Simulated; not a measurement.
# AlBHF (triplet): inputs that go wrong

2 inputs are run for AlBHF (triplet) as typed; the log has to tell whether the result can be used and what must change.

Method: the settings change from run to run; program: unnamed code, Gaussian basis.

26 further runs of the same task are left out: 9 that didn't finish, 17 set aside as unsound or not needed.

## Step 1: The geometry

The geometry is a PBE0/def2-TZVP stationary point (not a proven minimum).

4 atoms, charge 0, spin multiplicity 3.

Atoms are counted from 1 here; the program's logs count them from 0.

Bond lengths: Al1–B2 2.110 Å, B2–F3 1.327 Å, B2–H4 1.205 Å. Angles: Al1–B2–F3 126.1°, Al1–B2–H4 112.4°, F3–B2–H4 121.5°.

As a file:

```
Al    0.0000   -0.0752    1.4272
B     0.0000    0.5238   -0.5961
F     0.0000   -0.2826   -1.6495
H     0.0000    1.7223   -0.7199
```

## Step 2: Input 1

Contents of in.yaml:

```yaml
crystal:
  periodic: [false, false, false]
  atoms:
    - {symbol: Al, position_ang: [0.000000, -0.075183, 1.427166]}
    - {symbol: B, position_ang: [0.000000, 0.523760, -0.596061]}
    - {symbol: F, position_ang: [0.000000, -0.282645, -1.649481]}
    - {symbol: H, position_ang: [0.000000, 1.722317, -0.719901]}
basis:
  gaussian: {orbitals: 6-31G}
magnetization: {spin_polarized: false, initial_magnetization: 2}
correlation: {method: mp4, electrons: all}
scf: {lower_state_search: off}
output: {forces: true}
```

Started as:

```
> dft run in.yaml --threads 1 --pin off --events-out ev --progress --plain --max-ram 2393MiB
```

What it wrote:

```text
Error: YAML parse error: error: line 11 column 23: unknown variant `mp4`, expected one of mp2, rpa, ccsd, ccsd_t, bccd, bccd_t, ccsdt, ccsdt_q, ccsdt_q_b, ccsdtq, fci, sc_nevpt2, fic_nevpt4_sd, fic_mrcisd_q, fic_mrcisd_q_relaxed
  --> <input>:11:23
   |
 9 |   gaussian: {orbitals: 6-31G}
10 | magnetization: {spin_polarized: false, initial_magnetization: 2}
11 | correlation: {method: mp4, electrons: all}
   |                       ^ unknown variant `mp4`, expected one of mp2, rpa, ccsd, ccsd_t, bccd, bccd_t, ccsdt, ccsdt_q, ccsdt_q_b, ccsdtq, fci, sc_nevpt2, fic_nevpt4_sd, fic_mrcisd_q, fic_mrcisd_q_relaxed
12 | scf: {lower_state_search: off}
13 | output: {forces: true}
   |
```

Run time: 0.03 s. Hardware: 1 thread of Arm Neoverse V1, shared host.

Diagnosis: The run was refused. The method's name isn't one that the program knows. To mend it, name one from the list in the message.

## Step 3: Input 2

Contents of in.yaml:

```yaml
crystal:
  periodic: [false, false, false]
  atoms:
    - {symbol: Al, position_ang: [0.000000, -0.075183, 1.427166]}
    - {symbol: B, position_ang: [0.000000, 0.523760, -0.596061]}
    - {symbol: F, position_ang: [0.000000, -0.282645, -1.649481]}
    - {symbol: H, position_ang: [0.000000, 1.722317, -0.719901]}
basis:
  gaussian: {orbitals: cc-pVDZ}
magnetization: {spin_polarized: false, initial_magnetization: 6}
hamiltonian: {xc: {name: PBE}}
correlation: {method: bccd, electrons: outside_noble_gas}
scf: {lower_state_search: full}
output: {forces: true}
```

The command is unchanged.

What it wrote:

```text
Functional definition: PBE
  name "PBE"
  cite "Perdew, Burke & Ernzerhof, Phys. Rev. Lett. 77, 3865 (1996) doi:10.1103/PhysRevLett.77.3865"
  parent pbe
  parameter kappa = 0.804
  parameter beta = 0.06672455060314922
  exchange = pbe_x(kappa = kappa, mu = beta*pi^2/3)
  correlation = pbe_c(beta = beta)
484 factors; integrals over basis functions are off by at most 1.3e-3 eV
mean field evaluation 1: about -9978.5961 eV, gradient 3.5e1 eV
mean field evaluation 2: about -9978.5940 eV, gradient 3.5e1 eV
mean field evaluation 4: about -9979.8400 eV, gradient 4.3e1 eV
mean field evaluation 8: about -9983.9364 eV, gradient 1.8e1 eV
mean field evaluation 16: about -9984.9216 eV, gradient 3.1e-3 eV
mean field evaluation 32: about -9979.6346 eV, gradient 3.3e1 eV
mean field evaluation 64: about -9984.9211 eV, gradient 3.2e-1 eV
mean field evaluation 96: about -9976.9278 eV, gradient 1.4e1 eV
mean field evaluation 128: about -9984.9186 eV, gradient 5.9e-1 eV
mean field evaluation 160: about -9905.1800 eV, gradient 2.2e2 eV
mean field evaluation 192: about -9940.5089 eV, gradient 1.3e2 eV
mean field evaluation 224: about -9984.9178 eV, gradient 7.5e-1 eV
mean field evaluation 256: about -9971.5112 eV, gradient 6.6e1 eV
mean field -9984.92163039 eV, -366.9391018940 hartree, gradient 2.3e-6 eV, S^2 12.000000; 13 other end points of the search recorded, 0 dependent functions left out
mean field evaluation 288: about -9963.4822 eV, gradient 9.7e-1 eV
mean field evaluation 320: about -9963.8926 eV, gradient 8.4e0 eV
mean field evaluation 352: about -9963.4627 eV, gradient 2.8e-1 eV
mean field evaluation 384: about -9958.5300 eV, gradient 1.1e1 eV
7 core orbitals not correlated: weight in the atoms' cores, before any rotation towards them, 1.000 or more for the frozen orbitals, at most 0.000 for the correlated occupied ones
reference -9963.35912552 eV, -366.1466944554 hartree; 10, 4 occupied and 34, 40 virtual orbitals, 484 factors
second order -7.77086531 eV of doubles, -0.62782749 eV of singles
cycle   1  -7.96056404 eV  change   -1.3e-1 eV  update   8.8e-2
cycle   2  -8.19622205 eV  change   -2.4e-1 eV  update   3.9e-2
cycle   3  -8.30644721 eV  change   -1.1e-1 eV  update   1.7e-2
cycle   4  -8.30964897 eV  change   -3.2e-3 eV  update   1.0e-2
cycle   5  -8.31100303 eV  change   -1.4e-3 eV  update   8.2e-3
cycle   6  -8.31040324 eV  change    6.0e-4 eV  update   5.4e-3
cycle   7  -8.30944958 eV  change    9.5e-4 eV  update   2.9e-3
cycle   8  -8.30981791 eV  change   -3.7e-4 eV  update   1.2e-3
cycle   9  -8.30997862 eV  change   -1.6e-4 eV  update   4.7e-4
cycle  10  -8.31026531 eV  change   -2.9e-4 eV  update   2.4e-4
cycle  11  -8.31016464 eV  change    1.0e-4 eV  update   1.4e-4
cycle  12  -8.31024099 eV  change   -7.6e-5 eV  update   8.2e-5
cycle  13  -8.31020154 eV  change    3.9e-5 eV  update   3.5e-5
cycle  14  -8.31021033 eV  change   -8.8e-6 eV  update   1.3e-5
cycle  15  -8.31021358 eV  change   -3.2e-6 eV  update   6.5e-6
cycle  16  -8.31021073 eV  change    2.8e-6 eV  update   3.1e-6
cycle  17  -8.31021233 eV  change   -1.6e-6 eV  update   1.5e-6
cycle  18  -8.31021211 eV  change    2.2e-7 eV  update   5.9e-7
cycle  19  -8.31021215 eV  change   -3.5e-8 eV  update   2.6e-7
cycle  20  -8.31021222 eV  change   -6.8e-8 eV  update   1.3e-7
WARN: these amplitudes may be one of several solutions (largest doubles amplitude 0.05, level shift 2.91 eV)
the calculation of the forces begins
Total energy: -9971.66933773 eV, -366.4520891215 hartree
Atom 0 at     0.000000    -0.075183     1.427166 Å, force    -0.000000    -1.111479     3.127662 eV/Å
Atom 1 at     0.000000     0.523760    -0.596061 Å, force    -0.000000    -2.531303     1.040039 eV/Å
Atom 2 at     0.000000    -0.282645    -1.649481 Å, force     0.000000    -0.272745    -2.205608 eV/Å
Atom 3 at     0.000000     1.722317    -0.719901 Å, force     0.000000     3.915526    -1.962093 eV/Å
Dipole moment:     0.000000     0.639169    -0.655240 e Å
```

Wall time 24 s (1 thread of Arm Neoverse V1, shared host).

**Diagnosis.** The run converged, which proves nothing about the input. Far too many unpaired electrons are asked for. Its energy belongs to the state of multiplicity 7, not to the triplet that was meant. To mend it, set initial_magnetization to that of the wanted state.

## Step 4: Summary

| input | level | ended | cause | time |
| --- | --- | --- | --- | --- |
| 1 | 'mp4'/6-31G | refused | the method's name isn't one that the program knows | 0.03 s |
| 2 | BCCD/cc-pVDZ | converged | far too many unpaired electrons are asked for | 24 s |

1 refused, 1 converged. The input that converges on a wrong geometry or spin is the dangerous one: no error points at it, so geometry and ⟨S²⟩ have to be checked.
